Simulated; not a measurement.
# CHAl2 (doublet): one geometry, many settings, part 2 of 2

Gaussian basis; the settings change from run to run. The steps go on from the part before.

## Step 6: BCCD(T) on UHF/cc-pVDZ

Input file in.yaml:

```yaml
crystal:
  periodic: [false, false, false]
  atoms:
    - {symbol: Al, position_ang: [0.000000, 0.095787, 1.875075]}
    - {symbol: Al, position_ang: [0.000000, -0.309421, -0.748437]}
    - {symbol: C, position_ang: [0.000000, 0.379708, -2.565554]}
    - {symbol: H, position_ang: [0.000000, 1.194137, 0.412395]}
basis:
  gaussian: {orbitals: cc-pVDZ}
magnetization: {spin_polarized: true, initial_magnetization: 1}
correlation: {method: bccd_t, electrons: outside_noble_gas}
```

Started as:

```bash
$ dft run in.yaml --threads 1 --pin off --events-out ev --progress --plain --max-ram 2393MiB
```

The program printed:

```text
Functional definition: HF
  name "HF"
  cite "Fock, Z. Phys. 61, 126 (1930) doi:10.1007/BF01340294"
  parent pbe
  exchange = exact_x
  correlation = 0
539 factors; integrals over basis functions are off by at most 1.2e-3 eV
mean field evaluation 1: about -14200.2664 eV, gradient 1.8e1 eV
mean field evaluation 2: about -14200.2698 eV, gradient 1.8e1 eV
mean field evaluation 4: about -14203.9747 eV, gradient 3.2e0 eV
mean field evaluation 8: about -14204.8177 eV, gradient 1.0e0 eV
mean field evaluation 16: about -14206.6774 eV, gradient 5.0e-1 eV
mean field evaluation 32: about -14206.6649 eV, gradient 2.9e-1 eV
mean field evaluation 64: about -14204.9340 eV, gradient 6.4e-1 eV
mean field evaluation 96: about -14204.9522 eV, gradient 1.6e0 eV
mean field evaluation 128: about -14205.0796 eV, gradient 7.2e-2 eV
mean field evaluation 160: about -14204.4199 eV, gradient 4.8e0 eV
mean field evaluation 192: about -14206.4183 eV, gradient 6.8e-2 eV
mean field evaluation 224: about -14206.5140 eV, gradient 4.3e-2 eV
mean field evaluation 256: about -14206.5143 eV, gradient 9.5e-2 eV
mean field evaluation 288: about -14204.0328 eV, gradient 3.8e0 eV
mean field evaluation 320: about -14206.5035 eV, gradient 2.8e-1 eV
mean field evaluation 352: about -14204.6871 eV, gradient 3.7e0 eV
mean field evaluation 384: about -14206.3316 eV, gradient 1.1e0 eV
mean field evaluation 416: about -14206.4739 eV, gradient 2.0e-1 eV
mean field evaluation 448: about -14205.6165 eV, gradient 5.0e-4 eV
mean field evaluation 480: about -14206.3915 eV, gradient 1.4e0 eV
mean field evaluation 512: about -14206.5098 eV, gradient 1.3e-1 eV
mean field evaluation 544: about -14206.4038 eV, gradient 4.8e-1 eV
mean field evaluation 576: about -14206.4873 eV, gradient 1.5e-1 eV
mean field evaluation 608: about -14205.0672 eV, gradient 1.5e0 eV
mean field evaluation 640: about -14205.4552 eV, gradient 1.8e-1 eV
mean field evaluation 672: about -14205.5783 eV, gradient 1.2e0 eV
mean field evaluation 704: about -14205.5902 eV, gradient 2.7e-2 eV
mean field evaluation 736: about -14205.5837 eV, gradient 2.0e-1 eV
mean field evaluation 768: about -14205.5900 eV, gradient 3.3e-2 eV
mean field evaluation 800: about -14205.5897 eV, gradient 4.7e-2 eV
mean field evaluation 832: about -14205.9618 eV, gradient 8.2e-1 eV
mean field evaluation 864: about -14206.0278 eV, gradient 7.0e-1 eV
mean field evaluation 896: about -14205.8670 eV, gradient 1.2e0 eV
mean field evaluation 928: about -14205.8866 eV, gradient 1.3e0 eV
mean field evaluation 960: about -14206.3771 eV, gradient 4.1e-1 eV
mean field evaluation 992: about -14206.3791 eV, gradient 8.6e-2 eV
mean field evaluation 1024: about -14205.6253 eV, gradient 2.9e-4 eV
mean field -14206.69348187 eV, -522.0863558161 hartree, gradient 2.9e-6 eV, S^2 2.613204; 24 other end points of the search recorded, 0 dependent functions left out
determinant -14206.69348187 eV, -522.0863558161 hartree, with singles and doubles -14212.19343764 eV, -522.2884754624 hartree
determinant -14206.51491159 eV, -522.0797934793 hartree, with singles and doubles -14212.45674581 eV, -522.2981518592 hartree
determinant -14206.50043831 eV, -522.0792615961 hartree, with singles and doubles -14212.48427971 eV, -522.2991637114 hartree
determinant -14206.37929896 eV, -522.0748098069 hartree, with singles and doubles -14212.38916062 eV, -522.2956681495 hartree
determinant -14206.23135424 eV, -522.0693729389 hartree, with singles and doubles -14212.33008110 eV, -522.2934970172 hartree
determinant -14205.62532026 eV, -522.0471016008 hartree, with singles and doubles -14212.21318728 eV, -522.2892012485 hartree
determinant -14205.61649389 eV, -522.0467772376 hartree, with singles and doubles -14211.68893906 eV, -522.2699354817 hartree
determinant -14205.47800639 eV, -522.0416879160 hartree, with singles and doubles -14211.60600569 eV, -522.2668877366 hartree
determinant -14205.47420861 eV, -522.0415483503 hartree, with singles and doubles -14211.13890201 eV, -522.2497219929 hartree
determinant -14205.32362016 eV, -522.0360143268 hartree, with singles and doubles -14211.65007390 eV, -522.2685072136 hartree
determinant -14206.69348187 eV, -522.0863558161 hartree, with singles and doubles -14212.23605113 eV, -522.2900414794 hartree
determinant -14206.51491159 eV, -522.0797934793 hartree, with singles and doubles -14212.50529537 eV, -522.2999360229 hartree
determinant -14206.50043831 eV, -522.0792615961 hartree, with singles and doubles -14212.52360038 eV, -522.3006087194 hartree
determinant -14206.37929896 eV, -522.0748098069 hartree, with singles and doubles -14212.46079380 eV, -522.2983006201 hartree
determinant -14206.23135424 eV, -522.0693729389 hartree, with singles and doubles -14212.40969291 eV, -522.2964226970 hartree
determinant -14205.62532026 eV, -522.0471016008 hartree, with singles and doubles -14212.42133350 eV, -522.2968504811 hartree
11 core orbitals not correlated: weight in the atoms' cores, before any rotation towards them, 1.000 or more for the frozen orbitals, at most 0.000 for the correlated occupied ones
reference -14206.50043831 eV, -522.0792615961 hartree; 6, 5 occupied and 38, 39 virtual orbitals, 539 factors
second order -4.38359546 eV of doubles, -0.00000000 eV of singles
cycle   1  -6.01189406 eV  change    1.1e-2 eV  update   2.0e-2
cycle   2  -6.00746985 eV  change    4.4e-3 eV  update   7.3e-3
cycle   3  -6.00076067 eV  change    6.7e-3 eV  update   5.1e-3
cycle   4  -6.00095745 eV  change   -2.0e-4 eV  update   3.2e-3
cycle   5  -6.00360507 eV  change   -2.6e-3 eV  update   2.2e-3
cycle   6  -6.00514114 eV  change   -1.5e-3 eV  update   1.8e-3
cycle   7  -6.00604525 eV  change   -9.0e-4 eV  update   1.5e-3
cycle   8  -6.00667243 eV  change   -6.3e-4 eV  update   1.3e-3
cycle   9  -6.00711049 eV  change   -4.4e-4 eV  update   1.1e-3
cycle  10  -6.00725669 eV  change   -1.5e-4 eV  update   8.8e-4
cycle  11  -6.00694795 eV  change    3.1e-4 eV  update   6.5e-4
cycle  12  -6.00653646 eV  change    4.1e-4 eV  update   4.3e-4
cycle  13  -6.00629180 eV  change    2.4e-4 eV  update   2.8e-4
cycle  14  -6.00609425 eV  change    2.0e-4 eV  update   2.0e-4
cycle  15  -6.00595881 eV  change    1.4e-4 eV  update   1.5e-4
cycle  16  -6.00574682 eV  change    2.1e-4 eV  update   1.2e-4
cycle  17  -6.00558759 eV  change    1.6e-4 eV  update   9.4e-5
cycle  18  -6.00544022 eV  change    1.5e-4 eV  update   6.6e-5
cycle  19  -6.00535842 eV  change    8.2e-5 eV  update   4.3e-5
cycle  20  -6.00532220 eV  change    3.6e-5 eV  update   3.2e-5
cycle  21  -6.00529976 eV  change    2.2e-5 eV  update   2.5e-5
cycle  22  -6.00528900 eV  change    1.1e-5 eV  update   1.9e-5
cycle  23  -6.00528484 eV  change    4.2e-6 eV  update   1.5e-5
cycle  24  -6.00527676 eV  change    8.1e-6 eV  update   1.2e-5
cycle  25  -6.00527215 eV  change    4.6e-6 eV  update   9.5e-6
cycle  26  -6.00527048 eV  change    1.7e-6 eV  update   7.5e-6
perturbative correction -0.37162968 eV, -0.0136571388 hartree
WARN: the results are in doubt because among natural orbitals the method converges to other amplitudes
Total energy: -14212.87733847 eV, -522.3136083546 hartree
In doubt: among natural orbitals the method converges to other amplitudes
```

It took 1.9 min on 1 thread of Intel Xeon at 2.50GHz, shared host.

From the report: ⟨S²⟩ of the determinant 1.898 (pure doublet: 0.75); correlation -6.3769 eV; largest double amplitude 0.09. The determinant is far from a pure spin state, so its energy mixes those of several spin states (harmless only where they are near-degenerate, as at dissociation). The program marks this result as in doubt; its last lines say why.

## Step 7: The runs in one table

 † marks a result that the program doubts.

| level | correlated | functions | energy (eV) | time |
| --- | --- | --- | --- | --- |
| CISD/cc-pVDZ | outside noble gas | 55 | -14211.2906 | 26 s |
| CCSDT on ROHF/STO-3G | outside noble gas | 24 | -14035.1155 | 13 s |
| CCSD(T) on ROHF/STO-3G | outside noble gas | 24 | -14035.0538 | 9.5 s |
| CCSD(T)/cc-pVDZ (on B3LYP orbitals) | valence | 55 | -14212.3061 | 30 s |
| BCCD(T) on UHF/cc-pVDZ † | outside noble gas | 55 | -14212.8773 | 1.9 min |

## Step 8: Outcome

The summary covers parts 1 to 2.

| quantity | value |
| --- | --- |
| runs | 5 |
| quickest | CCSD(T) on ROHF/STO-3G, 9.5 s |
| slowest | BCCD(T) on UHF/cc-pVDZ †, 1.9 min |

**Reading.** Total energies in different bases, with other cores or another treatment of relativity can't be set against each other. BCCD(T) on UHF/cc-pVDZ † took 12 times as long as CCSD(T) on ROHF/STO-3G; the jobs differ in more than the method.
